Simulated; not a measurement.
# SiH₂O (singlet): PBE, BLYP, r2SCAN, PBE0, B3LYP over a scan of the distance O2–H4, cc-pVDZ

How well do these functionals follow the top wave-function level for SiH₂O (singlet) over a scan of the distance O2–H4?

Computed with an electronic-structure code, Gaussian basis. Level: cc-pVDZ, all electrons in the functionals.

Plan: PBE, BLYP, r2SCAN, PBE0, B3LYP, at 0.851 Å; 0.961 Å; 1.043 Å; 1.338 Å; 1.784 Å; 2.562 Å.

12 further runs of the same task are left out: 12 for a known fault of the program.

### Step 1. The geometry

The geometry derives from a PBE0/def2-TZVP stationary point (not a proven minimum). One bond is set to the value named and the two fragments are kept rigid.

4 atoms, charge 0, spin multiplicity 1.

Atoms are counted from 1 here; the program's logs count them from 0.

Bond lengths: Si1–O2 1.657 Å, Si1–H3 1.532 Å, O2–H4 0.961 Å. Angles: O2–Si1–H3 94.4°, Si1–O2–H4 114.2°.

Coordinates:

```mol
H2OSi
  3D, bonds by distance, orders not assigned

  4  3  0  0  0  0  0  0  0  0999 V2000
    0.0000   -0.1186    0.6062 Si  0  0
    0.0000    0.1621   -1.0273 O   0  0
    0.0000    1.3666    0.9807 H   0  0
    0.0000   -0.6354   -1.5633 H   0  0
  1  2  8  0
  1  3  8  0
  2  4  8  0
M  END
```

No dispersion term is added. B3LYP takes the VWN-RPA correlation.

The geometry shown and the zero of energy belong to the point 0.961 Å. The yardstick, RCCSDTQ, and other wave-function levels (R restricted, U unrestricted, valence and pair active spaces) come from earlier runs.

### Step 2. PBE, 0.851 Å

Contents of in.yaml:

```yaml
crystal:
  periodic: [false, false, false]
  atoms:
    - {symbol: Si, position_ang: [0.000000, -0.120566, 0.604817]}
    - {symbol: O, position_ang: [0.000000, 0.160088, -1.028689]}
    - {symbol: H, position_ang: [0.000000, 1.364575, 0.979326]}
    - {symbol: H, position_ang: [0.000000, -0.546243, -1.503344]}
basis:
  gaussian: {orbitals: cc-pVDZ}
magnetization: {spin_polarized: true, initial_magnetization: 0}
hamiltonian: {xc: {name: PBE}}
output: {orbitals: {seedname: orbitals}}
```

Run with:

```bash
dft run in.yaml --threads 1 --pin off --events-out ev --progress --plain --max-ram 5120MiB --backend cpu
```

The program printed, shortened:

```text
Functional definition: PBE
  name "PBE"
  cite "Perdew, Burke & Ernzerhof, Phys. Rev. Lett. 77, 3865 (1996) doi:10.1103/PhysRevLett.77.3865"
  parent pbe
[...]
489 factors; their error is unknown
[...]
mean field -9949.75222128 eV, -365.6466499477 hartree, gradient 5.2e-6 eV, S^2 0.000000; 1 other end points of the search recorded, 0 dependent functions left out
reference -9949.75224681 eV, -365.6466508860 hartree; 12, 12 occupied and 30, 30 virtual orbitals, 489 factors
Total energy: -9949.75224681 eV, -365.6466508860 hartree
```

Run time: 0.8 s. Hardware: 1 thread of AMD EPYC 7R13, shared host.

From the report: ⟨S²⟩ of the determinant 0.000 (pure singlet: 0.00).

### Step 3. PBE, 0.961 Å

Contents of in.yaml:

```yaml
crystal:
  periodic: [false, false, false]
  atoms:
    - {symbol: Si, position_ang: [0.000000, -0.118572, 0.606157]}
    - {symbol: O, position_ang: [0.000000, 0.162082, -1.027349]}
    - {symbol: H, position_ang: [0.000000, 1.366569, 0.980666]}
    - {symbol: H, position_ang: [0.000000, -0.635437, -1.563283]}
basis:
  gaussian: {orbitals: cc-pVDZ}
magnetization: {spin_polarized: true, initial_magnetization: 0}
hamiltonian: {xc: {name: PBE}}
output: {orbitals: {seedname: orbitals}}
```

Launched as before.

The program printed, shortened:

```text
Functional definition: PBE
  name "PBE"
  cite "Perdew, Burke & Ernzerhof, Phys. Rev. Lett. 77, 3865 (1996) doi:10.1103/PhysRevLett.77.3865"
  parent pbe
[...]
489 factors; their error is unknown
[...]
mean field -9950.26395624 eV, -365.6654558607 hartree, gradient 6.0e-6 eV, S^2 0.000000; 1 other end points of the search recorded, 0 dependent functions left out
reference -9950.26398202 eV, -365.6654568079 hartree; 12, 12 occupied and 30, 30 virtual orbitals, 489 factors
Total energy: -9950.26398202 eV, -365.6654568079 hartree
```

Wall time 0.66 s (1 thread of AMD EPYC 7R13, shared host).

From the report: ⟨S²⟩ of the determinant 0.000 (pure singlet: 0.00).

### Step 4. PBE, 1.043 Å

Contents of in.yaml:

```yaml
crystal:
  periodic: [false, false, false]
  atoms:
    - {symbol: Si, position_ang: [0.000000, -0.117081, 0.607158]}
    - {symbol: O, position_ang: [0.000000, 0.163573, -1.026348]}
    - {symbol: H, position_ang: [0.000000, 1.368060, 0.981667]}
    - {symbol: H, position_ang: [0.000000, -0.702118, -1.608093]}
basis:
  gaussian: {orbitals: cc-pVDZ}
magnetization: {spin_polarized: true, initial_magnetization: 0}
hamiltonian: {xc: {name: PBE}}
output: {orbitals: {seedname: orbitals}}
```

Same command.

The program printed, shortened:

```text
Functional definition: PBE
  name "PBE"
  cite "Perdew, Burke & Ernzerhof, Phys. Rev. Lett. 77, 3865 (1996) doi:10.1103/PhysRevLett.77.3865"
  parent pbe
[...]
489 factors; their error is unknown
[...]
mean field -9950.18316770 eV, -365.6624869365 hartree, gradient 6.3e-6 eV, S^2 0.000000; 1 other end points of the search recorded, 0 dependent functions left out
reference -9950.18319423 eV, -365.6624879117 hartree; 12, 12 occupied and 30, 30 virtual orbitals, 489 factors
Total energy: -9950.18319423 eV, -365.6624879117 hartree
```

It took 1.1 s on 1 thread of AMD EPYC 7R13, shared host.

From the report: ⟨S²⟩ of the determinant 0.000 (pure singlet: 0.00).

From 0.961 Å: +1.9 kcal/mol.

### Step 5. PBE, 1.338 Å

Contents of in.yaml:

```yaml
crystal:
  periodic: [false, false, false]
  atoms:
    - {symbol: Si, position_ang: [0.000000, -0.111728, 0.610756]}
    - {symbol: O, position_ang: [0.000000, 0.168926, -1.022750]}
    - {symbol: H, position_ang: [0.000000, 1.373413, 0.985265]}
    - {symbol: H, position_ang: [0.000000, -0.941615, -1.769036]}
basis:
  gaussian: {orbitals: cc-pVDZ}
magnetization: {spin_polarized: true, initial_magnetization: 0}
hamiltonian: {xc: {name: PBE}}
output: {orbitals: {seedname: orbitals}}
```

Launched as before.

The program printed, shortened:

```text
Functional definition: PBE
  name "PBE"
  cite "Perdew, Burke & Ernzerhof, Phys. Rev. Lett. 77, 3865 (1996) doi:10.1103/PhysRevLett.77.3865"
  parent pbe
[...]
489 factors; their error is unknown
[...]
mean field -9948.80285323 eV, -365.6117613154 hartree, gradient 4.6e-5 eV, S^2 0.000000; 1 other end points of the search recorded, 0 dependent functions left out
reference -9948.80288030 eV, -365.6117623101 hartree; 12, 12 occupied and 30, 30 virtual orbitals, 489 factors
Total energy: -9948.80288030 eV, -365.6117623101 hartree
```

It took 0.85 s on 1 thread of AMD EPYC 7R13, shared host.

From the report: ⟨S²⟩ of the determinant 0.000 (pure singlet: 0.00).

From 0.961 Å: +33.7 kcal/mol.

### Step 6. PBE, 1.784 Å

Contents of in.yaml:

```yaml
crystal:
  periodic: [false, false, false]
  atoms:
    - {symbol: Si, position_ang: [0.000000, -0.103635, 0.616195]}
    - {symbol: O, position_ang: [0.000000, 0.177019, -1.017311]}
    - {symbol: H, position_ang: [0.000000, 1.381506, 0.990704]}
    - {symbol: H, position_ang: [0.000000, -1.303702, -2.012359]}
basis:
  gaussian: {orbitals: cc-pVDZ}
magnetization: {spin_polarized: true, initial_magnetization: 0}
hamiltonian: {xc: {name: PBE}}
output: {orbitals: {seedname: orbitals}}
```

Same command.

The program printed, shortened:

```text
Functional definition: PBE
  name "PBE"
  cite "Perdew, Burke & Ernzerhof, Phys. Rev. Lett. 77, 3865 (1996) doi:10.1103/PhysRevLett.77.3865"
  parent pbe
[...]
489 factors; their error is unknown
[...]
mean field -9946.98761478 eV, -365.5450525329 hartree, gradient 6.2e-5 eV, S^2 0.473619; 3 other end points of the search recorded, 0 dependent functions left out
reference -9946.98764467 eV, -365.5450536311 hartree; 12, 12 occupied and 30, 30 virtual orbitals, 489 factors
Total energy: -9946.98764467 eV, -365.5450536311 hartree
```

Wall time 2.6 s (1 thread of AMD EPYC 7R13, shared host).

From the report: ⟨S²⟩ of the determinant 0.474 (pure singlet: 0.00).

From 0.961 Å: +75.6 kcal/mol.

### Step 7. PBE, 2.562 Å

Contents of in.yaml:

```yaml
crystal:
  periodic: [false, false, false]
  atoms:
    - {symbol: Si, position_ang: [0.000000, -0.089516, 0.625682]}
    - {symbol: O, position_ang: [0.000000, 0.191138, -1.007824]}
    - {symbol: H, position_ang: [0.000000, 1.395625, 1.000191]}
    - {symbol: H, position_ang: [0.000000, -1.935325, -2.436810]}
basis:
  gaussian: {orbitals: cc-pVDZ}
magnetization: {spin_polarized: true, initial_magnetization: 0}
hamiltonian: {xc: {name: PBE}}
output: {orbitals: {seedname: orbitals}}
```

Launched as before.

The program printed, shortened:

```text
Functional definition: PBE
  name "PBE"
  cite "Perdew, Burke & Ernzerhof, Phys. Rev. Lett. 77, 3865 (1996) doi:10.1103/PhysRevLett.77.3865"
  parent pbe
[...]
489 factors; their error is unknown
[...]
mean field -9946.53345346 eV, -365.5283624122 hartree, gradient 1.7e-5 eV, S^2 0.970818; 4 other end points of the search recorded, 0 dependent functions left out
reference -9946.53348757 eV, -365.5283636655 hartree; 12, 12 occupied and 30, 30 virtual orbitals, 489 factors
Total energy: -9946.53348757 eV, -365.5283636655 hartree
```

It took 2.5 s on 1 thread of AMD EPYC 7R13, shared host.

From the report: ⟨S²⟩ of the determinant 0.971 (pure singlet: 0.00). The determinant is far from a pure spin state, so its energy mixes those of several spin states (harmless only where they are near-degenerate, as at dissociation).

From 0.961 Å: +86.0 kcal/mol.

### Step 8. BLYP, 0.851 Å

Contents of in.yaml:

```yaml
crystal:
  periodic: [false, false, false]
  atoms:
    - {symbol: Si, position_ang: [0.000000, -0.120566, 0.604817]}
    - {symbol: O, position_ang: [0.000000, 0.160088, -1.028689]}
    - {symbol: H, position_ang: [0.000000, 1.364575, 0.979326]}
    - {symbol: H, position_ang: [0.000000, -0.546243, -1.503344]}
basis:
  gaussian: {orbitals: cc-pVDZ}
magnetization: {spin_polarized: true, initial_magnetization: 0}
hamiltonian: {xc: {name: BLYP}}
```

The command is unchanged.

The program printed, shortened:

```text
Functional definition: BLYP
  name "BLYP"
  cite "Becke, Phys. Rev. A 38, 3098 (1988) doi:10.1103/PhysRevA.38.3098"
  cite "Lee, Yang & Parr, Phys. Rev. B 37, 785 (1988) doi:10.1103/PhysRevB.37.785"
[...]
489 factors; their error is unknown
[...]
mean field -9955.69710975 eV, -365.8651205694 hartree, gradient 4.3e-6 eV, S^2 0.000000; 1 other end points of the search recorded, 0 dependent functions left out
reference -9955.69734811 eV, -365.8651293290 hartree; 12, 12 occupied and 30, 30 virtual orbitals, 489 factors
Total energy: -9955.69734811 eV, -365.8651293290 hartree
```

Wall time 0.84 s (1 thread of AMD EPYC 7R13, shared host).

From the report: ⟨S²⟩ of the determinant 0.000 (pure singlet: 0.00).

### Step 9. BLYP, 0.961 Å

Contents of in.yaml:

```yaml
crystal:
  periodic: [false, false, false]
  atoms:
    - {symbol: Si, position_ang: [0.000000, -0.118572, 0.606157]}
    - {symbol: O, position_ang: [0.000000, 0.162082, -1.027349]}
    - {symbol: H, position_ang: [0.000000, 1.366569, 0.980666]}
    - {symbol: H, position_ang: [0.000000, -0.635437, -1.563283]}
basis:
  gaussian: {orbitals: cc-pVDZ}
magnetization: {spin_polarized: true, initial_magnetization: 0}
hamiltonian: {xc: {name: BLYP}}
```

The command is unchanged.

The program printed, shortened:

```text
Functional definition: BLYP
  name "BLYP"
  cite "Becke, Phys. Rev. A 38, 3098 (1988) doi:10.1103/PhysRevA.38.3098"
  cite "Lee, Yang & Parr, Phys. Rev. B 37, 785 (1988) doi:10.1103/PhysRevB.37.785"
[...]
489 factors; their error is unknown
[...]
mean field -9956.21310630 eV, -365.8840830930 hartree, gradient 5.6e-6 eV, S^2 0.000000; 1 other end points of the search recorded, 0 dependent functions left out
reference -9956.21334933 eV, -365.8840920240 hartree; 12, 12 occupied and 30, 30 virtual orbitals, 489 factors
Total energy: -9956.21334933 eV, -365.8840920240 hartree
```

Wall time 0.73 s (1 thread of AMD EPYC 7R13, shared host).

From the report: ⟨S²⟩ of the determinant 0.000 (pure singlet: 0.00).

### Step 10. BLYP, 1.043 Å

Contents of in.yaml:

```yaml
crystal:
  periodic: [false, false, false]
  atoms:
    - {symbol: Si, position_ang: [0.000000, -0.117081, 0.607158]}
    - {symbol: O, position_ang: [0.000000, 0.163573, -1.026348]}
    - {symbol: H, position_ang: [0.000000, 1.368060, 0.981667]}
    - {symbol: H, position_ang: [0.000000, -0.702118, -1.608093]}
basis:
  gaussian: {orbitals: cc-pVDZ}
magnetization: {spin_polarized: true, initial_magnetization: 0}
hamiltonian: {xc: {name: BLYP}}
```

Same command.

The program printed, shortened:

```text
Functional definition: BLYP
  name "BLYP"
  cite "Becke, Phys. Rev. A 38, 3098 (1988) doi:10.1103/PhysRevA.38.3098"
  cite "Lee, Yang & Parr, Phys. Rev. B 37, 785 (1988) doi:10.1103/PhysRevB.37.785"
[...]
489 factors; their error is unknown
[...]
mean field -9956.14029485 eV, -365.8814073216 hartree, gradient 6.3e-6 eV, S^2 0.000000; 1 other end points of the search recorded, 0 dependent functions left out
reference -9956.14054346 eV, -365.8814164576 hartree; 12, 12 occupied and 30, 30 virtual orbitals, 489 factors
Total energy: -9956.14054346 eV, -365.8814164576 hartree
```

It took 1.2 s on 1 thread of AMD EPYC 7R13, shared host.

From the report: ⟨S²⟩ of the determinant 0.000 (pure singlet: 0.00).

From 0.961 Å: +1.7 kcal/mol.

### Step 11. BLYP, 1.338 Å

Contents of in.yaml:

```yaml
crystal:
  periodic: [false, false, false]
  atoms:
    - {symbol: Si, position_ang: [0.000000, -0.111728, 0.610756]}
    - {symbol: O, position_ang: [0.000000, 0.168926, -1.022750]}
    - {symbol: H, position_ang: [0.000000, 1.373413, 0.985265]}
    - {symbol: H, position_ang: [0.000000, -0.941615, -1.769036]}
basis:
  gaussian: {orbitals: cc-pVDZ}
magnetization: {spin_polarized: true, initial_magnetization: 0}
hamiltonian: {xc: {name: BLYP}}
```

The command is unchanged.

The program printed, shortened:

```text
Functional definition: BLYP
  name "BLYP"
  cite "Becke, Phys. Rev. A 38, 3098 (1988) doi:10.1103/PhysRevA.38.3098"
  cite "Lee, Yang & Parr, Phys. Rev. B 37, 785 (1988) doi:10.1103/PhysRevB.37.785"
[...]
489 factors; their error is unknown
[...]
mean field -9954.80392435 eV, -365.8322966113 hartree, gradient 2.4e-5 eV, S^2 0.000000; 1 other end points of the search recorded, 0 dependent functions left out
reference -9954.80417350 eV, -365.8323057676 hartree; 12, 12 occupied and 30, 30 virtual orbitals, 489 factors
Total energy: -9954.80417350 eV, -365.8323057676 hartree
```

It took 1.2 s on 1 thread of AMD EPYC 7R13, shared host.

From the report: ⟨S²⟩ of the determinant 0.000 (pure singlet: 0.00).

From 0.961 Å: +32.5 kcal/mol.

### Step 12. BLYP, 1.784 Å

Contents of in.yaml:

```yaml
crystal:
  periodic: [false, false, false]
  atoms:
    - {symbol: Si, position_ang: [0.000000, -0.103635, 0.616195]}
    - {symbol: O, position_ang: [0.000000, 0.177019, -1.017311]}
    - {symbol: H, position_ang: [0.000000, 1.381506, 0.990704]}
    - {symbol: H, position_ang: [0.000000, -1.303702, -2.012359]}
basis:
  gaussian: {orbitals: cc-pVDZ}
magnetization: {spin_polarized: true, initial_magnetization: 0}
hamiltonian: {xc: {name: BLYP}}
```

Same command.

The program printed, shortened:

```text
Functional definition: BLYP
  name "BLYP"
  cite "Becke, Phys. Rev. A 38, 3098 (1988) doi:10.1103/PhysRevA.38.3098"
  cite "Lee, Yang & Parr, Phys. Rev. B 37, 785 (1988) doi:10.1103/PhysRevB.37.785"
[...]
489 factors; their error is unknown
[...]
mean field -9953.04923419 eV, -365.7678129374 hartree, gradient 2.4e-5 eV, S^2 0.438629; 3 other end points of the search recorded, 0 dependent functions left out
reference -9953.04950731 eV, -365.7678229744 hartree; 12, 12 occupied and 30, 30 virtual orbitals, 489 factors
Total energy: -9953.04950731 eV, -365.7678229744 hartree
```

It took 2.5 s on 1 thread of AMD EPYC 7R13, shared host.

From the report: ⟨S²⟩ of the determinant 0.439 (pure singlet: 0.00).

From 0.961 Å: +73.0 kcal/mol.

### Step 13. BLYP, 2.562 Å

Contents of in.yaml:

```yaml
crystal:
  periodic: [false, false, false]
  atoms:
    - {symbol: Si, position_ang: [0.000000, -0.089516, 0.625682]}
    - {symbol: O, position_ang: [0.000000, 0.191138, -1.007824]}
    - {symbol: H, position_ang: [0.000000, 1.395625, 1.000191]}
    - {symbol: H, position_ang: [0.000000, -1.935325, -2.436810]}
basis:
  gaussian: {orbitals: cc-pVDZ}
magnetization: {spin_polarized: true, initial_magnetization: 0}
hamiltonian: {xc: {name: BLYP}}
```

Launched as before.

The program printed, shortened:

```text
Functional definition: BLYP
  name "BLYP"
  cite "Becke, Phys. Rev. A 38, 3098 (1988) doi:10.1103/PhysRevA.38.3098"
  cite "Lee, Yang & Parr, Phys. Rev. B 37, 785 (1988) doi:10.1103/PhysRevB.37.785"
[...]
489 factors; their error is unknown
[...]
mean field -9952.53835255 eV, -365.7490383833 hartree, gradient 1.4e-5 eV, S^2 0.959784; 4 other end points of the search recorded, 0 dependent functions left out
reference -9952.53865628 eV, -365.7490495454 hartree; 12, 12 occupied and 30, 30 virtual orbitals, 489 factors
Total energy: -9952.53865628 eV, -365.7490495454 hartree
```

It took 3.9 s on 1 thread of AMD EPYC 7R13, shared host.

From the report: ⟨S²⟩ of the determinant 0.960 (pure singlet: 0.00). The determinant is far from a pure spin state, so its energy mixes those of several spin states (harmless only where they are near-degenerate, as at dissociation).

From 0.961 Å: +84.7 kcal/mol.

### Step 14. r2SCAN, 0.851 Å

Contents of in.yaml:

```yaml
crystal:
  periodic: [false, false, false]
  atoms:
    - {symbol: Si, position_ang: [0.000000, -0.120566, 0.604817]}
    - {symbol: O, position_ang: [0.000000, 0.160088, -1.028689]}
    - {symbol: H, position_ang: [0.000000, 1.364575, 0.979326]}
    - {symbol: H, position_ang: [0.000000, -0.546243, -1.503344]}
basis:
  gaussian: {orbitals: cc-pVDZ}
magnetization: {spin_polarized: true, initial_magnetization: 0}
hamiltonian: {xc: {name: r2SCAN}}
output: {forces: true}
```

The command is unchanged.

The program printed, shortened:

```text
Functional definition: r2SCAN
  name "r2SCAN"
  cite "Furness, Kaplan, Ning, Perdew & Sun, J. Phys. Chem. Lett. 11, 8208 (2020) doi:10.1021/acs.jpclett.0c02405"
  cite "Furness, Kaplan, Ning, Perdew & Sun, J. Phys. Chem. Lett. 11, 9248 (2020) doi:10.1021/acs.jpclett.0c03077"
  parent r2scan
[...]
489 factors; their error is unknown
[...]
Total energy: -9954.23830099 eV, -365.8115103364 hartree
Atom 0 at     0.000000    -0.120566     0.604817 Å, force    -0.000000    -0.333124     1.124236 eV/Å
Atom 1 at     0.000000     0.160088    -1.028689 Å, force    -0.000000     7.700621     3.957383 eV/Å
Atom 2 at     0.000000     1.364575     0.979326 Å, force     0.000000     0.186410     0.074246 eV/Å
Atom 3 at     0.000000    -0.546243    -1.503344 Å, force     0.000000    -7.553907    -5.155865 eV/Å
Dipole moment:     0.000000    -0.193318    -0.155094 e Å
```

It took 2 s on 1 thread of AMD EPYC 7R13, shared host.

From the report: ⟨S²⟩ of the determinant 0.000 (pure singlet: 0.00).

### Step 15. r2SCAN, 0.961 Å

Contents of in.yaml:

```yaml
crystal:
  periodic: [false, false, false]
  atoms:
    - {symbol: Si, position_ang: [0.000000, -0.118572, 0.606157]}
    - {symbol: O, position_ang: [0.000000, 0.162082, -1.027349]}
    - {symbol: H, position_ang: [0.000000, 1.366569, 0.980666]}
    - {symbol: H, position_ang: [0.000000, -0.635437, -1.563283]}
basis:
  gaussian: {orbitals: cc-pVDZ}
magnetization: {spin_polarized: true, initial_magnetization: 0}
hamiltonian: {xc: {name: r2SCAN}}
output: {forces: true}
```

Same command.

The program printed, shortened:

```text
Functional definition: r2SCAN
  name "r2SCAN"
  cite "Furness, Kaplan, Ning, Perdew & Sun, J. Phys. Chem. Lett. 11, 8208 (2020) doi:10.1021/acs.jpclett.0c02405"
  cite "Furness, Kaplan, Ning, Perdew & Sun, J. Phys. Chem. Lett. 11, 9248 (2020) doi:10.1021/acs.jpclett.0c03077"
  parent r2scan
[...]
489 factors; their error is unknown
[...]
Total energy: -9954.70522909 eV, -365.8286696274 hartree
Atom 0 at     0.000000    -0.118572     0.606157 Å, force    -0.000000    -0.454784     1.156566 eV/Å
Atom 1 at     0.000000     0.162082    -1.027349 Å, force    -0.000000     0.616138    -1.003322 eV/Å
Atom 2 at     0.000000     1.366569     0.980666 Å, force     0.000000     0.214665     0.045984 eV/Å
Atom 3 at     0.000000    -0.635437    -1.563283 Å, force     0.000000    -0.376019    -0.199228 eV/Å
Dipole moment:    -0.000000    -0.215432    -0.184938 e Å
```

It took 1.7 s on 1 thread of AMD EPYC 7R13, shared host.

From the report: ⟨S²⟩ of the determinant 0.000 (pure singlet: 0.00).

### Step 16. r2SCAN, 1.043 Å

Contents of in.yaml:

```yaml
crystal:
  periodic: [false, false, false]
  atoms:
    - {symbol: Si, position_ang: [0.000000, -0.117081, 0.607158]}
    - {symbol: O, position_ang: [0.000000, 0.163573, -1.026348]}
    - {symbol: H, position_ang: [0.000000, 1.368060, 0.981667]}
    - {symbol: H, position_ang: [0.000000, -0.702118, -1.608093]}
basis:
  gaussian: {orbitals: cc-pVDZ}
magnetization: {spin_polarized: true, initial_magnetization: 0}
hamiltonian: {xc: {name: r2SCAN}}
output: {forces: true}
```

Same command.

The program printed, shortened:

```text
Functional definition: r2SCAN
  name "r2SCAN"
  cite "Furness, Kaplan, Ning, Perdew & Sun, J. Phys. Chem. Lett. 11, 8208 (2020) doi:10.1021/acs.jpclett.0c02405"
  cite "Furness, Kaplan, Ning, Perdew & Sun, J. Phys. Chem. Lett. 11, 9248 (2020) doi:10.1021/acs.jpclett.0c03077"
  parent r2scan
[...]
489 factors; their error is unknown
[...]
Total energy: -9954.59020948 eV, -365.8244427349 hartree
Atom 0 at     0.000000    -0.117081     0.607158 Å, force    -0.000000    -0.552563     1.176872 eV/Å
Atom 1 at     0.000000     0.163573    -1.026348 Å, force    -0.000000    -2.028107    -2.906156 eV/Å
Atom 2 at     0.000000     1.368060     0.981667 Å, force     0.000000     0.237184     0.018193 eV/Å
Atom 3 at     0.000000    -0.702118    -1.608093 Å, force     0.000000     2.343485     1.711090 eV/Å
Dipole moment:    -0.000000    -0.231077    -0.203688 e Å
```

It took 2.8 s on 1 thread of AMD EPYC 7R13, shared host.

From the report: ⟨S²⟩ of the determinant 0.000 (pure singlet: 0.00).

From 0.961 Å: +2.7 kcal/mol.

(Part 1 of 3 ends here.)
